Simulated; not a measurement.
# MgMeEt (C3H8Mg): one molecule under many settings

Aim: run MgMeEt (C3H8Mg) under a spread of inputs, and see what each costs and gives.

Program: an electronic-structure code, Gaussian basis. Level of theory: the settings change from run to run. These are calculated values, not measurements.

## (1) The geometry

The structure was relaxed beforehand with PBE-D4/def2-SVP.

12 atoms, charge 0, spin multiplicity 1.

Atoms are counted from 1 here; the program's logs count them from 0.

Bond lengths: Mg1–C2 2.111 Å, Mg1–C6 2.129 Å, C2–H3 1.112 Å, C2–H4 1.112 Å, C2–H5 1.112 Å, C6–C7 1.540 Å, C6–H8 1.115 Å, C6–H9 1.115 Å, C7–H10 1.114 Å, C7–H11 1.112 Å, C7–H12 1.112 Å. Angles: C2–Mg1–C6 179.3°, Mg1–C2–H3 112.1°, Mg1–C2–H4 112.1°, Mg1–C2–H5 111.9°, H3–C2–H4 106.8°, H3–C2–H5 106.8°, H4–C2–H5 106.8°, Mg1–C6–C7 116.0°, Mg1–C6–H8 108.1°, Mg1–C6–H9 108.1°, C7–C6–H8 109.7°, C7–C6–H9 109.7°, H8–C6–H9 104.5°, C6–C7–H10 113.1°, C6–C7–H11 112.3°, C6–C7–H12 112.3°, H10–C7–H11 106.2°, H10–C7–H12 106.2° and more.

Geometry (Å):

```
Mg   -0.28007   -0.39631    0.75315
C    -0.28576   -0.41178    2.86412
H    -0.72559    0.51772    3.28774
H     0.73974   -0.50231    3.28487
H    -0.87623   -1.26115    3.27193
C    -0.26031   -0.35731   -1.37510
C     0.55263    0.78002   -2.02205
H    -1.31623   -0.31464   -1.73044
H     0.11630   -1.34235   -1.73686
H     0.52927    0.75424   -3.13598
H     0.18015    1.78544   -1.72753
H     1.62608    0.74843   -1.73385
```

## (2) r2SCANh/6-31G*

Options: D4 dispersion, high accuracy.

The input, in.yaml:

```yaml
crystal:
  periodic: [false, false, false]
  atoms:
    - {symbol: Mg, position_ang: [-0.280067, -0.396312, 0.753150]}
    - {symbol: C, position_ang: [-0.285756, -0.411779, 2.864123]}
    - {symbol: H, position_ang: [-0.725588, 0.517723, 3.287744]}
    - {symbol: H, position_ang: [0.739741, -0.502311, 3.284875]}
    - {symbol: H, position_ang: [-0.876226, -1.261146, 3.271931]}
    - {symbol: C, position_ang: [-0.260309, -0.357311, -1.375101]}
    - {symbol: C, position_ang: [0.552628, 0.780018, -2.022048]}
    - {symbol: H, position_ang: [-1.316228, -0.314644, -1.730444]}
    - {symbol: H, position_ang: [0.116298, -1.342353, -1.736858]}
    - {symbol: H, position_ang: [0.529273, 0.754239, -3.135985]}
    - {symbol: H, position_ang: [0.180147, 1.785438, -1.727529]}
    - {symbol: H, position_ang: [1.626076, 0.748427, -1.733847]}
basis:
  gaussian: {orbitals: "6-31G*"}
hamiltonian: {xc: {name: r2SCANh}, dispersion: d4}
accuracy: high
scf: {omitted_lower_state_checks: [starts]}
```

Launch:

```sh
dft run in.yaml --threads 4 --pin off --events-out ev --progress --plain --max-ram 3916MiB
```

Output:

```text
Functional definition: r2SCANh
  name "r2SCANh"
  cite "Bursch, Neugebauer, Ehlert & Grimme, J. Chem. Phys. 156, 134105 (2022) doi:10.1063/5.0086040"
  cite "Furness, Kaplan, Ning, Perdew & Sun, J. Phys. Chem. Lett. 11, 8208 (2020) doi:10.1021/acs.jpclett.0c02405"
  cite "Furness, Kaplan, Ning, Perdew & Sun, J. Phys. Chem. Lett. 11, 9248 (2020) doi:10.1021/acs.jpclett.0c03077"
  parent r2scan
  parameter a = 0.1
  parameter k0 = 0.174
  parameter k1 = 0.065
  parameter a1 = 4.9479
  exchange = (1 - a)*r2scan_x(k0 = k0, k1 = k1, a1 = a1) + a*exact_x
  correlation = r2scan_c
these checks for a lower state are left out or cut short: starts
1892 factors; integrals over basis functions are off by at most 1.6e-8 eV
mean field evaluation 1: about -8670.2651 eV, gradient 6.7e1 eV
mean field evaluation 2: about -8661.0454 eV, gradient 8.5e1 eV
mean field evaluation 4: about -8681.6137 eV, gradient 4.1e0 eV
mean field evaluation 8: about -8681.7349 eV, gradient 8.2e-2 eV
mean field evaluation 16: about -8681.7349 eV, gradient 7.4e-6 eV
mean field -8681.73494728 eV, -319.0478746213 hartree, gradient 4.7e-8 eV, S^2 0.000000; 0 other end points of the search recorded, 0 dependent functions left out
reference -8681.73494851 eV, -319.0478746663 hartree; 19, 19 occupied and 61, 61 virtual orbitals, 1892 factors
Total energy: -8681.77759172 eV, -319.0494417753 hartree
Checks for a lower state left out: starts
```

It took 7 s on 4 threads of Intel Xeon at 2.50GHz, shared host.

## (3) BCCD(T)/6-31G

Set apart from the defaults: charge +1, multiplicity 2, coordinates scaled by 1.12, a grid of angular degree 23.

The input, in.yaml:

```yaml
crystal:
  periodic: [false, false, false]
  atoms:
    - {symbol: Mg, position_ang: [-0.313675, -0.443869, 0.843528]}
    - {symbol: C, position_ang: [-0.320047, -0.461192, 3.207818]}
    - {symbol: H, position_ang: [-0.812658, 0.579850, 3.682274]}
    - {symbol: H, position_ang: [0.828510, -0.562588, 3.679060]}
    - {symbol: H, position_ang: [-0.981373, -1.412483, 3.664562]}
    - {symbol: C, position_ang: [-0.291546, -0.400188, -1.540113]}
    - {symbol: C, position_ang: [0.618944, 0.873620, -2.264694]}
    - {symbol: H, position_ang: [-1.474176, -0.352401, -1.938098]}
    - {symbol: H, position_ang: [0.130254, -1.503435, -1.945281]}
    - {symbol: H, position_ang: [0.592786, 0.844748, -3.512304]}
    - {symbol: H, position_ang: [0.201765, 1.999691, -1.934832]}
    - {symbol: H, position_ang: [1.821205, 0.838238, -1.941908]}
basis:
  gaussian: {orbitals: 6-31G, final_grid: {core_spheres: 8, valence_spheres: 7, degree: 23}}
total_charge: 1
magnetization: {spin_polarized: true, initial_magnetization: 1}
hamiltonian: {xc: {name: HF}}
correlation: {method: bccd_t}
scf: {omitted_lower_state_checks: [starts]}
```

The command is unchanged.

Output (excerpt; [...] marks lines left out):

```text
Functional definition: HF
  name "HF"
  cite "Fock, Z. Phys. 61, 126 (1930) doi:10.1007/BF01340294"
  parent pbe
[...]
769 factors; integrals over basis functions are off by at most 2.4e-4 eV
[...]
mean field -8636.44141767 eV, -317.3833681091 hartree, gradient 1.9e-6 eV, S^2 1.069256; 1 other end points of the search recorded, 0 dependent functions left out
determinant -8636.44141767 eV, -317.3833681091 hartree, with singles and doubles -8646.40935400 eV, -317.7496830126 hartree
determinant -8634.27589431 eV, -317.3037865936 hartree, with singles and doubles -8644.85842636 eV, -317.6926874732 hartree
4 core orbitals not correlated: weight in the atoms' cores, before any rotation towards them, 1.000 or more for the frozen orbitals, at most 0.000 for the correlated occupied ones
reference -8636.44141767 eV, -317.3833681091 hartree; 15, 14 occupied and 37, 38 virtual orbitals, 769 factors
second order -8.19369441 eV of doubles, -0.00000000 eV of singles
cycle   1  -9.93920295 eV  change    2.9e-2 eV  update   2.2e-2
[...]
cycle  12  -9.92680587 eV  change    3.2e-5 eV  update   3.6e-5
perturbative correction -0.33659010 eV, -0.0123694581 hartree
Total energy: -8646.70481364 eV, -317.7605409542 hartree
Checks for a lower state left out: starts
```

It took 11 s on 4 threads of Intel Xeon at 2.50GHz, shared host.

⟨S²⟩ 1.069. The spin excess of 0.32 shows a contaminated determinant.

## (4) PBEsol/def2-mTZVPP

This run has coordinates scaled by 1.05, high accuracy.

The input, in.yaml:

```yaml
crystal:
  periodic: [false, false, false]
  atoms:
    - {symbol: Mg, position_ang: [-0.294070, -0.416128, 0.790808]}
    - {symbol: C, position_ang: [-0.300044, -0.432368, 3.007329]}
    - {symbol: H, position_ang: [-0.761867, 0.543609, 3.452132]}
    - {symbol: H, position_ang: [0.776728, -0.527427, 3.449118]}
    - {symbol: H, position_ang: [-0.920038, -1.324203, 3.435527]}
    - {symbol: C, position_ang: [-0.273324, -0.375177, -1.443856]}
    - {symbol: C, position_ang: [0.580260, 0.819019, -2.123151]}
    - {symbol: H, position_ang: [-1.382040, -0.330376, -1.816966]}
    - {symbol: H, position_ang: [0.122113, -1.409470, -1.823701]}
    - {symbol: H, position_ang: [0.555737, 0.791951, -3.292785]}
    - {symbol: H, position_ang: [0.189154, 1.874710, -1.813905]}
    - {symbol: H, position_ang: [1.707380, 0.785848, -1.820539]}
basis:
  gaussian: {orbitals: def2-mTZVPP}
hamiltonian: {xc: {name: PBEsol}}
accuracy: high
scf: {omitted_lower_state_checks: [starts]}
```

The command is unchanged.

Output:

```text
Functional definition: PBEsol
  name "PBEsol"
  cite "Perdew et al., Phys. Rev. Lett. 100, 136406 (2008) doi:10.1103/PhysRevLett.100.136406"
  cite "Perdew, Burke & Ernzerhof, Phys. Rev. Lett. 77, 3865 (1996) doi:10.1103/PhysRevLett.77.3865"
  parent pbesol
  exchange = pbesol_x
  correlation = pbesol_c
these checks for a lower state are left out or cut short: starts
2574 factors; integrals over basis functions are off by at most 2.1e-8 eV
mean field evaluation 1: about -8630.5704 eV, gradient 8.9e1 eV
mean field evaluation 2: about -8585.4213 eV, gradient 1.4e2 eV
mean field evaluation 4: about -8649.7828 eV, gradient 2.1e1 eV
mean field evaluation 8: about -8650.9256 eV, gradient 2.2e-1 eV
mean field evaluation 16: about -8650.9257 eV, gradient 1.6e-5 eV
mean field -8650.92566239 eV, -317.9156542850 hartree, gradient 8.0e-8 eV, S^2 0.000000; 0 other end points of the search recorded, 0 dependent functions left out
reference -8650.92566741 eV, -317.9156544692 hartree; 19, 19 occupied and 92, 92 virtual orbitals, 2574 factors
Total energy: -8650.92566741 eV, -317.9156544692 hartree
Checks for a lower state left out: starts
```

Wall time 5.5 s (4 threads of Intel Xeon at 2.50GHz, shared host).

## (5) PBEsol/6-31G


The input, in.yaml:

```yaml
crystal:
  periodic: [false, false, false]
  atoms:
    - {symbol: Mg, position_ang: [-0.311779, -0.360613, 0.662986]}
    - {symbol: C, position_ang: [-0.117346, -0.377767, 2.881169]}
    - {symbol: H, position_ang: [-0.891660, 0.404784, 3.353157]}
    - {symbol: H, position_ang: [0.736000, -0.465099, 3.264333]}
    - {symbol: H, position_ang: [-0.869185, -1.267219, 3.198522]}
    - {symbol: C, position_ang: [-0.308753, -0.512536, -1.313280]}
    - {symbol: C, position_ang: [0.435673, 0.828753, -1.898837]}
    - {symbol: H, position_ang: [-1.219124, -0.390457, -1.638350]}
    - {symbol: H, position_ang: [0.006717, -1.154973, -1.468370]}
    - {symbol: H, position_ang: [0.500230, 0.951189, -3.233047]}
    - {symbol: H, position_ang: [0.344509, 1.835827, -1.717468]}
    - {symbol: H, position_ang: [1.666550, 0.759726, -1.478234]}
basis:
  gaussian: {orbitals: 6-31G}
hamiltonian: {xc: {name: PBEsol}}
scf: {omitted_lower_state_checks: [starts]}
output: {forces: true}
```

Launched as before.

Output (excerpt; [...] marks lines left out):

```text
Functional definition: PBEsol
  name "PBEsol"
  cite "Perdew et al., Phys. Rev. Lett. 100, 136406 (2008) doi:10.1103/PhysRevLett.100.136406"
  cite "Perdew, Burke & Ernzerhof, Phys. Rev. Lett. 77, 3865 (1996) doi:10.1103/PhysRevLett.77.3865"
  parent pbesol
[...]
769 factors; integrals over basis functions are off by at most 2.2e-4 eV
[...]
mean field -8641.00340164 eV, -317.5510179276 hartree, gradient 7.0e-6 eV, S^2 0.000000; 0 other end points of the search recorded, 0 dependent functions left out
[...]
reference -8641.00345442 eV, -317.5510198674 hartree; 19, 19 occupied and 37, 37 virtual orbitals, 769 factors
Total energy: -8641.00345442 eV, -317.5510198674 hartree
Atom 0 at    -0.311779    -0.360613     0.662986 Å, force     0.269089     0.274216     2.680270 eV/Å
Atom 1 at    -0.117346    -0.377767     2.881169 Å, force   -12.046561     0.278419    -3.338963 eV/Å
[...]
Atom 3 at     0.736000    -0.465099     3.264333 Å, force     7.769741    -0.554847     3.848269 eV/Å
Atom 4 at    -0.869185    -1.267219     3.198522 Å, force     1.904087     0.744706    -0.713163 eV/Å
Atom 5 at    -0.308753    -0.512536    -1.313280 Å, force   -12.078463    37.327032     8.896308 eV/Å
Atom 6 at     0.435673     0.828753    -1.898837 Å, force     4.663115    -4.574421    -2.512774 eV/Å
Atom 7 at    -1.219124    -0.390457    -1.638350 Å, force    -5.788710     0.102630    -2.043865 eV/Å
Atom 8 at     0.006717    -1.154973    -1.468370 Å, force    17.749583   -34.828856    -9.416152 eV/Å
Atom 9 at     0.500230     0.951189    -3.233047 Å, force    -0.012725    -0.990429     3.425661 eV/Å
Atom 10 at     0.344509     1.835827    -1.717468 Å, force    -1.855165     2.867114     1.581595 eV/Å
Atom 11 at     1.666550     0.759726    -1.478234 Å, force    -2.745477    -0.156210    -1.595137 eV/Å
Dipole moment:    -0.165054     0.001409    -0.009849 e Å
Checks for a lower state left out: starts
```

Run time: 1.9 s. Hardware: 4 threads of Intel Xeon at 2.50GHz, shared host.

Largest force 40.229 eV/Å, dipole 0.79 D.

## (6) The runs in one table

```tsv
level	charge	multiplicity	geometry	functions	energy (eV)	time
r2SCANh/6-31G*	0	1	relaxed	80	-8681.778	7 s
BCCD(T)/6-31G	1	2	scaled	56	-8646.705	11 s
PBEsol/def2-mTZVPP	0	1	scaled	111	-8650.926	5.5 s
PBEsol/6-31G	0	1	shaken	56	-8641.003	1.9 s
```

## (7) What came out

| quantity | value |
| --- | --- |
| runs | 4 |
| quickest | PBEsol/6-31G, 1.9 s |
| slowest | BCCD(T)/6-31G, 11 s |

The runs differ in state or geometry as well as level, so their energies can't be set against each other. Run time spans a factor of 6, from PBEsol/6-31G to BCCD(T)/6-31G. The jobs differ in tasks and options as well as level.
